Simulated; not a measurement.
A calculation on 2H WSe₂ returned lattice constant a 3.236 Å, lattice parameter c 12.528 Å, equilibrium volume per atom 18.94 Å³/atom.

For reference: lattice constant a 3.282 Å (measured, 300 K, not corrected to a static lattice; as tabulated in arXiv:1605.07067); lattice parameter c 12.96 Å (measured, 300 K, not corrected to a static lattice; as tabulated in arXiv:1605.07067).

### Question
Which level of theory produced these numbers?
A) PBE0-D4
B) r²SCAN+rVV10
C) HSE06
D) HSE06-D3(BJ)

### Answer
D, HSE06-D3(BJ)

The others give: HSE06 3.287 Å, 14.658 Å, 22.86 Å³/atom; r²SCAN+rVV10 3.300 Å, 13.151 Å, 20.67 Å³/atom; PBE0-D4 3.249 Å, 12.780 Å, 19.47 Å³/atom.

Unless a cell is named, each level is at its own relaxed cell (HSE06 22.86, HSE06-D3(BJ) 18.94, PBE0-D4 19.47, r²SCAN+rVV10 20.67 Å³/atom).

The crystal itself was run without spin with HSE06, r²SCAN+rVV10; a magnetic state was not tried in these runs.

Caveats: the cell comes from a level without a dispersion term, which matters for the spacing of layers, chains or molecules (HSE06). The program's density-functional and Hartree–Fock values are scalar-relativistic unless marked +SOC, with PAW data made under PBE.
